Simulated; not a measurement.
# BSiH+ (doublet): correlated methods under varied settings

What do other methods and options give for BSiH+ (doublet) at this geometry, and how long do they take?

Method: the settings change from run to run; program: unnamed code, Gaussian basis.

13 further runs of the same task are left out: 6 that didn't finish, 7 set aside as unsound or not needed.

**1. The system**

The geometry is a PBE0/def2-TZVP stationary point (not a proven minimum) of the parent state, kept for this charge and spin.

3 atoms, charge 1, spin multiplicity 2.

Atoms are counted from 1 here; the program's logs count them from 0.

Bond lengths: Si1–B2 2.039 Å, Si1–H3 1.516 Å. Angles: B2–Si1–H3 180.0°.

**2. CCSDT(Q) on ROHF/6-31G***

The input, in.yaml:

```yaml
crystal:
  periodic: [false, false, false]
  atoms:
    - {symbol: Si, position_ang: [0.000000, 0.000000, 0.174230]}
    - {symbol: B, position_ang: [0.000000, 0.000000, -1.864326]}
    - {symbol: H, position_ang: [0.000000, 0.000000, 1.690095]}
basis:
  gaussian: {orbitals: "6-31G*"}
total_charge: 1
magnetization: {spin_polarized: false, initial_magnetization: 1}
correlation: {method: ccsdt_q, electrons: outside_noble_gas}
accuracy: high
```

Run with:

```sh
$ dft run in.yaml --threads 1 --pin off --events-out ev --progress --plain --max-ram 2393MiB
```

Standard output, cut to the lines that bear on the results:

```text
Functional definition: HF
  name "HF"
  cite "Fock, Z. Phys. 61, 126 (1930) doi:10.1007/BF01340294"
  parent pbe
[...]
646 factors; integrals over basis functions are off by at most 3.4e-9 eV
[...]
mean field -8535.30654214 eV, -313.6667299850 hartree, gradient 2.4e-8 eV, S^2 0.750000; 7 other end points of the search recorded, 0 dependent functions left out
[...]
determinant -8535.30654214 eV, -313.6667299850 hartree, with singles and doubles -8539.43543502 eV, -313.8184639998 hartree
determinant -8534.44105996 eV, -313.6349241018 hartree, with singles and doubles -8538.55222265 eV, -313.7860065437 hartree
determinant -8531.80154864 eV, -313.5379238497 hartree, with singles and doubles -8536.81359036 eV, -313.7221129858 hartree
unrestricted determinant -8535.96661731 eV, -313.6909873002 hartree, S^2 1.5697
6 core orbitals not correlated: weight in the atoms' cores, before any rotation towards them, 1.000 or more for the frozen orbitals, at most 0.000 for the correlated occupied ones
reference -8535.30654214 eV, -313.6667299850 hartree; 4, 3 occupied and 26, 27 virtual orbitals, 646 factors
second order -2.92724363 eV of doubles, -0.05052322 eV of singles
cycle   1  -3.64678089 eV  change   -6.7e-1 eV  update   9.9e-2
[...]
cycle  37  -4.34785566 eV  change  -2.9e-10 eV  update  4.8e-10
perturbative correction -0.01077083 eV, -0.0003958207 hartree
Total energy: -8539.66516863 eV, -313.8269065542 hartree
```

Wall time 7.5 s (1 thread of Arm Neoverse V2, shared host).

From the report: correlation -4.3586 eV; T1 0.037; largest double amplitude 0.13.

**3. CCSD(T) on ROHF/STO-3G**

in.yaml, as its differences from that of step 2:

```diff
@@ -7,6 +7,5 @@
 basis:
-  gaussian: {orbitals: "6-31G*"}
+  gaussian: {orbitals: STO-3G}
 total_charge: 1
 magnetization: {spin_polarized: false, initial_magnetization: 1}
-correlation: {method: ccsdt_q, electrons: outside_noble_gas}
-accuracy: high
+correlation: {method: ccsd_t, electrons: outside_noble_gas, diis_vectors: 1}
```

Same command.

Standard output, cut to the lines that bear on the results:

```text
Functional definition: HF
  name "HF"
  cite "Fock, Z. Phys. 61, 126 (1930) doi:10.1007/BF01340294"
  parent pbe
[...]
168 factors; integrals over basis functions are off by at most 3.9e-5 eV
[...]
mean field -8438.02263030 eV, -310.0916121665 hartree, gradient 8.4e-6 eV, S^2 0.750000; 8 other end points of the search recorded, 0 dependent functions left out
[...]
determinant -8438.02263030 eV, -310.0916121665 hartree, with singles and doubles -8440.82616340 eV, -310.1946401074 hartree
determinant -8436.14018316 eV, -310.0224335098 hartree, with singles and doubles -8439.86340096 eV, -310.1592592403 hartree
determinant -8432.82757135 eV, -309.9006972713 hartree, with singles and doubles -8437.58838746 eV, -310.0756540365 hartree
determinant -8432.71273220 eV, -309.8964770103 hartree, with singles and doubles -8436.88704894 eV, -310.0498803213 hartree
unrestricted determinant -8438.61277034 eV, -310.1132994127 hartree, S^2 1.4657
6 core orbitals not correlated: weight in the atoms' cores, before any rotation towards them, 0.999 or more for the frozen orbitals, at most 0.000 for the correlated occupied ones
reference -8438.02263030 eV, -310.0916121665 hartree; 4, 3 occupied and 5, 6 virtual orbitals, 168 factors
second order -1.54203388 eV of doubles, -0.02827236 eV of singles
cycle   1  -2.80155474 eV  change    2.0e-3 eV  update   1.6e-3
[...]
cycle  12  -2.80005140 eV  change   -5.6e-8 eV  update   2.9e-6
perturbative correction -0.05396648 eV, -0.0019832315 hartree
Total energy: -8440.87664818 eV, -310.1964953890 hartree
```

Wall time 0.48 s (1 thread of Arm Neoverse V2, shared host).

From the report: correlation -2.8540 eV; T1 0.030; largest double amplitude 0.13.

**4. BCCD on UHF/def2-SVP**

The input, in.yaml:

```yaml
crystal:
  periodic: [false, false, false]
  atoms:
    - {symbol: Si, position_ang: [0.000000, 0.000000, 0.174230]}
    - {symbol: B, position_ang: [0.000000, 0.000000, -1.864326]}
    - {symbol: H, position_ang: [0.000000, 0.000000, 1.690095]}
basis:
  gaussian: {orbitals: def2-SVP, fitting: {mean_field: def2-universal-jkfit}}
total_charge: 1
magnetization: {spin_polarized: true, initial_magnetization: 1}
correlation: {method: bccd, electrons: all}
```

Same command.

Standard output, cut to the lines that bear on the results:

```text
Functional definition: HF
  name "HF"
  cite "Fock, Z. Phys. 61, 126 (1930) doi:10.1007/BF01340294"
  parent pbe
[...]
221 factors; integrals over basis functions are off by at most 3.5e-1 eV
[...]
mean field -8533.28826316 eV, -313.5925596006 hartree, gradient 4.7e-6 eV, S^2 1.600941; 27 other end points of the search recorded, 0 dependent functions left out
determinant -8533.28826316 eV, -313.5925596006 hartree, with singles and doubles -8537.19222709 eV, -313.7360276289 hartree
determinant -8533.10861010 eV, -313.5859574723 hartree, with singles and doubles -8536.91961935 eV, -313.7260094793 hartree
determinant -8532.91354105 eV, -313.5787888171 hartree, with singles and doubles -8537.02982678 eV, -313.7300595275 hartree
determinant -8532.89596886 eV, -313.5781430510 hartree, with singles and doubles -8536.85800468 eV, -313.7237451819 hartree
[...]
determinant -8533.28826316 eV, -313.5925596006 hartree, with singles and doubles -8537.21167794 eV, -313.7367424344 hartree
determinant -8533.10861010 eV, -313.5859574723 hartree, with singles and doubles -8536.95275449 eV, -313.7272271732 hartree
determinant -8532.91354105 eV, -313.5787888171 hartree, with singles and doubles -8537.12444864 eV, -313.7335368166 hartree
determinant -8532.89596886 eV, -313.5781430510 hartree, with singles and doubles -8536.92010810 eV, -313.7260274405 hartree
determinant -8532.32479590 eV, -313.5571528319 hartree, with singles and doubles -8537.05056223 eV, -313.7308215412 hartree
reference -8533.28826316 eV, -313.5925596006 hartree; 10, 9 occupied and 27, 28 virtual orbitals, 221 factors
second order -2.80501041 eV of doubles, -0.00000000 eV of singles
cycle   1  -3.94725262 eV  change   -2.4e-2 eV  update   2.4e-2
[...]
cycle  21  -3.91250094 eV  change    1.7e-6 eV  update   1.3e-5
Total energy: -8537.20076410 eV, -313.7363413582 hartree
```

Run time: 12 s. Hardware: 1 thread of Arm Neoverse V2, shared host.

From the report: ⟨S²⟩ of the determinant 1.601 (pure doublet: 0.75); correlation -3.9125 eV; largest double amplitude 0.09. The determinant is far from a pure spin state, so its energy mixes those of several spin states (harmless only where they are near-degenerate, as at dissociation).

**5. The runs in one table**

```
                  level         correlated  functions  energy (eV)    time
CCSDT(Q) on ROHF/6-31G*  outside noble gas         36   -8539.6652   7.5 s
 CCSD(T) on ROHF/STO-3G  outside noble gas         15   -8440.8766  0.48 s
   BCCD on UHF/def2-SVP                all         37   -8537.2008    12 s
```

**6. Results**

```
quantity                           value
    runs                               3
quickest  CCSD(T) on ROHF/STO-3G, 0.48 s
 slowest      BCCD on UHF/def2-SVP, 12 s
```

In words: Total energies in different bases, with other cores or another treatment of relativity can't be set against each other. BCCD on UHF/def2-SVP took 24 times as long as CCSD(T) on ROHF/STO-3G; the jobs differ in more than the method.
